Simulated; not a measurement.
In plane-wave PAW PBEsol, Co2Si in the orthorhombic phase (Pnma; Si on 4c, Co on 4c, Co on 4c) relaxes to a = 4.807 Å, b = 3.671 Å, c = 6.970 Å. Its formation energy from the elements is -537 meV/atom, with no fitted shifts.

Electronic character: metallic (no gap). The magnetic state found is ferromagnetic. The net moment is 0.14 μB per atom.

The bulk modulus is 249 GPa.

Measured, for comparison: ΔH_f (eV/atom) -0.39 [room temperature; 298 K; as given in Amanda Wang, Ryan Kingsbury, Matthew McDermott et al., Scientific Reports (2021), doi:10.1038/s41598-021-94550-5] against -0.54. The calculation is for a static lattice.

The cell was relaxed with PBEsol under the symmetry of its start. Magnetic state: ferromagnetic, the only order run, not a proven ground state. The references are the lowest solids computed at this level, not always the standard phases.

Potentials: the later of the program's two PAW sets.
